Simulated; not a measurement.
One geometry of C₅⁺, several levels of theory.

```yaml
crystal:
  periodic: [false, false, false]
  atoms:
    - {symbol: C, position_ang: [-0.000695, 0.000480, 0.001307]}
    - {symbol: C, position_ang: [-0.703615, -2.433072, 0.523983]}
    - {symbol: C, position_ang: [-0.353789, -1.224135, 0.263856]}
    - {symbol: C, position_ang: [0.354096, 1.224037, -0.264010]}
    - {symbol: C, position_ang: [0.704003, 2.432690, -0.525136]}
basis:
  gaussian: {orbitals: def2-TZVP, initial_orbitals: start.molden}
total_charge: 1
magnetization: {spin_polarized: true, initial_magnetization: 1}
hamiltonian: {xc: pbe0, dispersion: d4}
scf: {omitted_lower_state_checks: [starts]}
output: {orbitals: {seedname: orbitals}}
```

The file start.molden holds the orbitals of an earlier run on this structure, at another level or in another basis.

```sh
$ dft run in.yaml --threads 4 --pin off --events-out ev --progress --plain --max-ram 3916MiB
```

Shortened log:

```
Functional definition: PBE0
  name "PBE0"
  cite "Adamo & Barone, J. Chem. Phys. 110, 6158 (1999) doi:10.1063/1.478522"
  cite "Perdew, Burke & Ernzerhof, Phys. Rev. Lett. 77, 3865 (1996) doi:10.1103/PhysRevLett.77.3865"
  parent pbe
  parameter a = 0.25
  parameter kappa = 0.804
  parameter beta = 0.06672455060314922
  exchange = (1 - a)*pbe_x(kappa = kappa, mu = beta*pi^2/3) + a*exact_x
  correlation = pbe_c(beta = beta)
these checks for a lower state are left out or cut short: starts
900 factors; their error is unknown
mean field evaluation 1: about -5156.8630 eV, gradient 8.0e1 eV
mean field evaluation 2: about -5159.6266 eV, gradient 2.1e0 eV
mean field evaluation 4: about -5159.6559 eV, gradient 3.0e-1 eV
mean field evaluation 8: about -5159.6561 eV, gradient 2.2e-5 eV
mean field -5159.65610915 eV, -189.6138646707 hartree, gradient 1.9e-5 eV, S^2 1.204975; 0 other end points of the search recorded, 0 dependent functions left out
reference -5159.65613756 eV, -189.6138657148 hartree; 15, 14 occupied and 140, 141 virtual orbitals, 900 factors
Total energy: -5159.72993807 eV, -189.6165778335 hartree
Checks for a lower state left out: starts
```

Run time 3.7 s (4 threads of Arm Neoverse V2 on a shared host).

As the first input, with `hamiltonian: {xc: {name: B97M-V}}` (abridged; 5.5 s):

```
Functional definition: B97M-V
mean field -5166.88715728 eV, -189.8796007881 hartree, gradient 1.9e-5 eV, S^2 1.071552
Total energy: -5166.88721279 eV, -189.8796028281 hartree
Checks for a lower state left out: starts
```

As the first input, with `correlation: {method: mp2}` and without the key `hamiltonian` (abridged; 1.8 s):

```
Functional definition: HF
mean field -5136.66443954 eV, -188.7689363969 hartree, gradient 1.5e-6 eV, S^2 2.420864
5 core orbitals not correlated: weight in the atoms' cores, before any rotation towards them, 1.000 or more for the frozen orbitals, at most 0.000 for the correlated occupied ones
second order -14.68190743 eV of doubles, -0.00000000 eV of singles
Total energy: -5151.34634697 eV, -189.3084865433 hartree
Checks for a lower state left out: starts
```

First input, but with `gaussian: {orbitals: def2-SVP, initial_orbitals: start.molden}`, `hamiltonian: {xc: pbe, dispersion: d4}` (abridged; 1.1 s):

```
Functional definition: PBE
mean field evaluation 16: about -5154.5697 eV, gradient 6.9e-4 eV
mean field -5154.56974844 eV, -189.4269443624 hartree, gradient 3.0e-6 eV, S^2 0.759008
Total energy: -5154.65768650 eV, -189.4301760263 hartree
Checks for a lower state left out: starts
```

The first input with `gaussian: {orbitals: STO-3G}`, `hamiltonian: {xc: hf}` (abridged; 0.25 s):

```
Functional definition: HF
mean field evaluation 16: about -5070.7305 eV, gradient 1.0e-2 eV
mean field evaluation 32: about -5071.0402 eV, gradient 3.4e-3 eV
mean field -5071.04021803 eV, -186.3572907382 hartree, gradient 1.3e-6 eV, S^2 1.617876
Total energy: -5071.04021803 eV, -186.3572907382 hartree
Checks for a lower state left out: starts
```

The first input with `hamiltonian: {xc: {name: LC-wPBE, parameters: {omega: 0.1/bohr}}}` (abridged; 5.5 s):

```
Functional definition: LC-wPBE
mean field -5160.95184235 eV, -189.6614819877 hartree, gradient 1.2e-5 eV, S^2 0.929631
Total energy: -5160.95184249 eV, -189.6614819928 hartree
Checks for a lower state left out: starts
```

The first input with `hamiltonian: {xc: {name: B2PLYP}}` and without the key `output` (abridged; 3.2 s):

```
Functional definition: B2PLYP
mean field -5156.05522324 eV, -189.4815345544 hartree, gradient 2.5e-6 eV, S^2 1.622886
5 core orbitals not correlated: weight in the atoms' cores, before any rotation towards them, 1.000 or more for the frozen orbitals, at most 0.000 for the correlated occupied ones
second order -20.85277479 eV of doubles, -0.00000000 eV of singles
Total energy: -5161.68562188 eV, -189.6884478880 hartree
Checks for a lower state left out: starts
```

Geometry: PBE-D4/def2-SVP.

Correlated methods freeze 5 core orbitals. At PBE0-D4/def2-TZVP, B97M-V/def2-TZVP, MP2/def2-TZVP, HF/STO-3G and others the charge 1 doublet is spin-contaminated (final ⟨S²⟩ up to 2.42, 0.75 for a pure state). At PBE-D4/def2-SVP the gap within one spin of the charge 1 doublet nearly closes, so an electron or hole may be smeared out by delocalisation error. The structure comes from a short search, and lower isomers may exist.
